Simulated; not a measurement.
**A workflow on H2O2 (hydrogen peroxide)**

Wanted: a series of 46 runs (HF/STO-3G, UHF/STO-3G, HF/3-21G, UHF/3-21G, HF/6-31G*, UHF/6-31G*, B3LYP/6-31G*, UB3LYP/6-31G*, and more) of H2O2. 

Program for the calculation: unnamed code.

**Experimental background.**

NIST CCCBDB quotes, for the gas: adiabatic ionisation energy 10.58 eV.

How close the calculation comes is told below.

**1. The structure to begin with**

H2O2 has 4 atoms, charge 0, and is taken as a singlet. SMILES: `OO`. The coordinates come from a PBE0-D4/def2-TZVP relaxation. The run starts from this shape.

Bond lengths: O1–O2 1.426 Å, O1–H3 0.965 Å, O2–H4 0.965 Å. Angles: O1–O2–H4 101.1°, O2–O1–H3 101.1°.

**2. A geometry optimisation at HF/STO-3G (run 1)**

Input file input.yaml:

```yaml
crystal:
  periodic: [false, false, false]
  atoms:
    - {symbol: O, position_ang: [-0.486800, -0.581100, 0.030600]}
    - {symbol: O, position_ang: [0.048300, 0.728400, 0.206900]}
    - {symbol: H, position_ang: [0.186400, -1.117000, 0.467400]}
    - {symbol: H, position_ang: [0.252100, 0.969800, -0.704900]}
basis:
  gaussian:
    orbitals: STO-3G
hamiltonian:
  xc: hf
relax:
  f_tol: 0.002
output: {orbitals: {seedname: orbitals}}
```

Command:

```
dft run input.yaml --threads 1 --pin off --max-ram 3480MiB --events-out events.jsonl --progress --plain --runs-dir runs
```

Log:

```text
Warning: RAYON_NUM_THREADS=1 ignored (pool sized by the plan → 1); use --threads N
The last accepted step is kept in runs//last_step.txt (removed where the run ends without a failure and the disk answers)
[... 62 lines left out ...]
Total energy: -4048.10177749 eV, -148.7649964207 hartree
[... 4 lines left out ...]
Dipole moment:     0.229152    -0.076934    -0.124107 e Å
```

It took 0.82 s on 1 thread of Arm Neoverse V1, shared host.

Step by step:

```csv
step,energy from the first frame kept (eV),largest force (eV/Å)
1,0.0000,3.4739
2,-0.1185,0.3080
3,-0.1208,0.0377
4,-0.1209,0.0141
5,-0.1212,0.0242
6,-0.1213,0.0093
7,-0.1213,0.0031
8,-0.1213,0.0007
```

After the run. Bond lengths: O1–O2 1.396 Å, O1–H3 1.001 Å, O2–H4 1.001 Å. Angles: O1–O2–H4 101.1°, O2–O1–H3 101.1°.

**3. Vibrational wavenumbers at HF/STO-3G (run 2)**

Input file molecule.yaml:

```yaml
crystal:
  periodic: [false, false, false]
  atoms:
    - {symbol: O, position_ang: [-0.463587, -0.569074, -0.006595]}
    - {symbol: O, position_ang: [0.081024, 0.697563, 0.213789]}
    - {symbol: H, position_ang: [0.165755, -1.143840, 0.518544]}
    - {symbol: H, position_ang: [0.216808, 1.015451, -0.725737]}
basis:
  gaussian:
    orbitals: STO-3G
magnetization:
  spin_polarized: false
hamiltonian:
  xc: hf
phonons:
  temperatures: {t_min: 298.15, t_max: 298.15, t_step: 1}
```

Command:

```
dft run molecule.yaml --threads 1 --pin off --max-ram 3480MiB --events-out events.jsonl --progress --plain --runs-dir runs
```

Log:

```text
Warning: RAYON_NUM_THREADS=1 ignored (pool sized by the plan → 1); use --threads N
[... 75 lines left out ...]
Total energy: -4048.10177233 eV, -148.7649962310 hartree
[... 4 lines left out ...]
Dipole moment:     0.229152    -0.076934    -0.124107 e Å
Vibrations: 184.02 1486.74 1589.42 1780.84 4140.60 4147.99 cm⁻¹, zero-point energy 0.826330 eV
```

It took 0.72 s on 1 thread of Arm Neoverse V1, shared host.

Runs 3 to 4 aren't shown in full; the table further down has their settings and results.

**4. A structure relaxation at HF/3-21G (run 5)**

Input file in.yaml:

```yaml
crystal:
  periodic: [false, false, false]
  atoms:
    - {symbol: O, position_ang: [-0.486800, -0.581100, 0.030600]}
    - {symbol: O, position_ang: [0.048300, 0.728400, 0.206900]}
    - {symbol: H, position_ang: [0.186400, -1.117000, 0.467400]}
    - {symbol: H, position_ang: [0.252100, 0.969800, -0.704900]}
basis:
  gaussian:
    orbitals: 3-21G.json
hamiltonian:
  xc: hf
relax:
  f_tol: 0.002
output:
  orbitals: {seedname: orbitals}
```

The basis set 3-21G is read from a file made from the Basis Set Exchange's data (not shown).

Command:

```
dft run in.yaml --threads 1 --pin off --max-ram 3480MiB --events-out events.jsonl --progress --plain --runs-dir runs
```

Log (excerpt; [...] marks lines left out):

```text
Warning: RAYON_NUM_THREADS=1 ignored (pool sized by the plan → 1); use --threads N
[... 1 set-up line as earlier in the session ...]
[... 117 lines left out ...]
Total energy: -4080.23354634 eV, -149.9458171462 hartree
[... 4 lines left out ...]
Dipole moment:     0.001777    -0.000597    -0.000963 e Å
```

Wall time 1.5 s (1 thread of Arm Neoverse V1, shared host).

Step by step:

```csv
step,energy from the first frame kept (eV),largest force (eV/Å)
1,0.0000,1.7142
2,-0.0511,0.4742
3,-0.0630,0.3456
4,-0.0693,0.2972
5,-0.0753,0.0558
6,-0.0765,0.0137
7,-0.0763,0.0527
8,-0.0765,0.0041
9,-0.0753,0.3184
10,-0.0767,0.0032
11,-0.0762,0.2045
12,-0.0768,0.0018
13,-0.0767,0.0828
14,-0.0768,0.0143
15,-0.0769,0.0212
16,-0.0769,0.0114
17,-0.0769,0.0018
```

After the run. Bond lengths: O1–O2 1.473 Å, O1–H3 0.970 Å, O2–H4 0.970 Å. Angles: O1–O2–H4 99.4°, O2–O1–H3 99.4°.

Runs 6 to 45 aren't shown in full; the table further down has their settings and results.

**5. The doublet cation: a structure relaxation at UPBE-D3(BJ)/def2-TZVP (run 46)**

Input file input.yaml:

```yaml
basis:
  gaussian:
    orbitals: def2-TZVP
crystal:
  periodic: [false, false, false]
  atoms:
    - symbol: O
      position_ang: [-0.496255, -0.597650, 0.021911]
    - symbol: O
      position_ang: [0.058911, 0.744531, 0.214952]
    - symbol: H
      position_ang: [0.187639, -1.127267, 0.477567]
    - symbol: H
      position_ang: [0.249705, 0.980485, -0.714430]
hamiltonian:
  xc: {name: PBE}
  dispersion: d3bj
magnetization:
  spin_polarized: true
  initial_magnetization: 1
total_charge: 1
relax: {}
```

Command:

```
dft run input.yaml --threads 1 --pin off --max-ram 3480MiB --events-out events.jsonl --progress --plain --runs-dir runs
```

Log:

```text
Warning: RAYON_NUM_THREADS=1 ignored (pool sized by the plan → 1); use --threads N
[... 7 lines left out ...]
390 factors; their error is unknown
[... 16 lines left out ...]
390 factors; their error is unknown
[... 6 lines left out ...]
390 factors; their error is unknown
[... 5 lines left out ...]
390 factors; their error is unknown
[... 5 lines left out ...]
390 factors; their error is unknown
[... 5 lines left out ...]
390 factors; their error is unknown
[... 5 lines left out ...]
390 factors; their error is unknown
[... 3 lines left out ...]
Total energy: -4111.40057347 eV, -151.0911842678 hartree
[... 4 lines left out ...]
Dipole moment:     0.000070    -0.000024    -0.000038 e Å
```

It took 9.9 s on 1 thread of Arm Neoverse V1, shared host; peak memory 0.1 GiB.

Steps, from the record of the run:

```
step  energy from the first frame kept (eV)  largest force (eV/Å)
   1                                 0.0000                3.7646
   2                                -0.6311                3.5051
   3                                -0.6949                3.0424
   4                                -1.0036                0.6398
   5                                -1.0039                0.5661
   6                                -1.0126                0.0540
   7                                -1.0126                0.0080
```

After the run. Bond lengths: O1–O2 1.327 Å, O1–H3 1.008 Å, O2–H4 1.008 Å. Angles: O1–O2–H4 103.5°, O2–O1–H3 103.5°.

**6. The series**

```
run                                level         task  walk f tol  partner    energy (Eh)  dipole moment (D)  wall time
  1                            HF/STO-3G     optimise       0.002     base    -148.764996               1.31     0.82 s
  2                            HF/STO-3G  frequencies           –     base    -148.764996               1.31     0.72 s
  3                           UHF/STO-3G       energy           –   cation    -148.477931                  –      0.1 s
  4                           UHF/STO-3G     optimise           –   cation    -148.493903                  –      1.1 s
  5                             HF/3-21G     optimise       0.002     base    -149.945817               0.01      1.5 s
  6                             HF/3-21G  frequencies           –     base    -149.945817               0.01     0.64 s
  7                            UHF/3-21G       energy           –   cation    -149.577045                  –     0.14 s
  8                            UHF/3-21G     optimise           –   cation    -149.580763                  –        2 s
  9      HF/6-31G* (Cartesian functions)     optimise       0.002     base    -150.764787               1.96     0.93 s
 10      HF/6-31G* (Cartesian functions)  frequencies           –     base    -150.764787               1.96      1.5 s
 11     UHF/6-31G* (Cartesian functions)       energy           –   cation    -150.375831                  –     0.22 s
 12     UHF/6-31G* (Cartesian functions)     optimise           –   cation    -150.411749                  –      1.6 s
 13   B3LYP/6-31G* (Cartesian functions)     optimise       0.002     base    -151.533216               1.78      3.9 s
 14   B3LYP/6-31G* (Cartesian functions)  frequencies           –     base    -151.533216               1.78      4.5 s
 15  UB3LYP/6-31G* (Cartesian functions)       energy           –   cation    -151.121170                  –     0.93 s
 16  UB3LYP/6-31G* (Cartesian functions)     optimise           –   cation    -151.158623                  –      6.9 s
 17                         PBE/def2-SVP     optimise       0.002     base    -151.269931               1.70      3.6 s
 18                         PBE/def2-SVP  frequencies           –     base    -151.269931               1.70      3.9 s
 19                        UPBE/def2-SVP       energy           –   cation    -150.871463                  –     0.64 s
 20                        UPBE/def2-SVP     optimise           –   cation    -150.906527                  –      5.4 s
 21     MP2/6-31G* (Cartesian functions)     optimise       0.002     base    -151.130125               1.79      1.4 s
 22     MP2/6-31G* (Cartesian functions)  frequencies           –     base    -151.130125               1.79      2.3 s
 23    UMP2/6-31G* (Cartesian functions)       energy           –   cation    -150.691722                  –      0.3 s
 24    UMP2/6-31G* (Cartesian functions)     optimise           –   cation  not converged                  –       54 s
 25                           HF/cc-pVTZ     optimise       0.002     base    -150.839651               1.90        3 s
 26                           HF/cc-pVTZ  frequencies           –     base    -150.839651               1.90      4.2 s
 27                          UHF/cc-pVTZ       energy           –   cation    -150.450144                  –      1.1 s
 28                          UHF/cc-pVTZ     optimise           –   cation    -150.487746                  –      8.1 s
 29                         CCSD/cc-pVDZ     optimise       0.002     base    -151.184668               1.77       15 s
 30                         CCSD/cc-pVDZ  frequencies           –     base    -151.184668               1.77       23 s
 31                        UCCSD/cc-pVDZ       energy           –   cation    -150.777030                  –      2.5 s
 32                        UCCSD/cc-pVDZ     optimise           –   cation    -150.817025                  –       45 s
 33                      CCSD(T)/cc-pVTZ     optimise       0.002     base    -151.358611               1.76    4.6 min
 34                      CCSD(T)/cc-pVTZ  frequencies           –     base    -151.358611               1.76     11 min
 35                     r2SCAN/def2-TZVP     optimise       0.002     base    -151.540121               1.79      9.9 s
 36                     r2SCAN/def2-TZVP  frequencies           –     base    -151.540121               1.79       12 s
 37                   U-r2SCAN/def2-TZVP       energy           –   cation    -151.124865                  –      2.9 s
 38                   U-r2SCAN/def2-TZVP     optimise           –   cation    -151.164315                  –       20 s
 39                      SVWN5/def2-TZVP     optimise       0.002     base    -150.537253               1.88      3.9 s
 40                      SVWN5/def2-TZVP  frequencies           –     base    -150.537253               1.88      5.4 s
 41                     USVWN5/def2-TZVP       energy           –   cation    -150.121024                  –      1.1 s
 42                     USVWN5/def2-TZVP     optimise           –   cation    -150.159277                  –      6.3 s
 43                 PBE-D3(BJ)/def2-TZVP     optimise       0.002     base    -151.465031               1.79        6 s
 44                 PBE-D3(BJ)/def2-TZVP  frequencies           –     base    -151.465031               1.79      7.2 s
 45                UPBE-D3(BJ)/def2-TZVP       energy           –   cation    -151.053972                  –      1.1 s
 46                UPBE-D3(BJ)/def2-TZVP     optimise           –   cation    -151.091184                  –      9.9 s
```

**7. Results**

| quantity | value |
| --- | --- |
| doublet cation, run 46: total energy at the end | -151.09118 Eh |
| doublet cation, run 46: dispersion energy | -2.15 kJ/mol |
| doublet cation, run 46: ⟨S²⟩ | 0.752 |
| vertical ionisation energy (to the doublet cation), B3LYP/6-31G* | 11.212 eV |
| vertical ionisation energy (to the doublet cation), CCSD/cc-pVDZ | 11.092 eV |
| adiabatic ionisation energy (to the doublet cation, no zero-point term), HF/STO-3G | 7.377 eV |
| adiabatic ionisation energy (to the doublet cation, no zero-point term), HF/3-21G | 9.934 eV |
| adiabatic ionisation energy (to the doublet cation, no zero-point term), B3LYP/6-31G* | 10.193 eV |
| adiabatic ionisation energy (to the doublet cation, no zero-point term), PBE/def2-SVP | 9.889 eV |
| adiabatic ionisation energy (to the doublet cation, no zero-point term), SVWN5/def2-TZVP | 10.285 eV |
| adiabatic ionisation energy (to the doublet cation, no zero-point term), PBE-D3(BJ)/def2-TZVP | 10.173 eV |

At B3LYP/6-31G*: the vertical ionisation energy comes to 11.21 eV (259 kcal/mol). At CCSD/cc-pVDZ: removing an electron at fixed nuclei costs 11.09 eV (1070 kJ/mol). At HF/STO-3G: the adiabatic ionisation energy (to the doublet cation, no zero-point term) is 7.38 eV (170 kcal/mol). The measured adiabatic value is 10.58 eV (NIST CCCBDB), which includes the change in zero-point energy. In a minimal basis such a difference can be off by several eV, whatever the method. At HF/3-21G: the adiabatic ionisation energy (to the doublet cation, no zero-point term) is 9.93 eV (958 kJ/mol). Totals of different functionals can't be ranked against each other. In runs 1, 2, 3, 4 the basis is minimal, so the values are rough. Spin contamination of the reference: run 8 ⟨S²⟩ = 1.16, run 7 ⟨S²⟩ = 0.85. All runs together took 20 min, the longest 11 min. 1 of the 46 runs did not end normally.
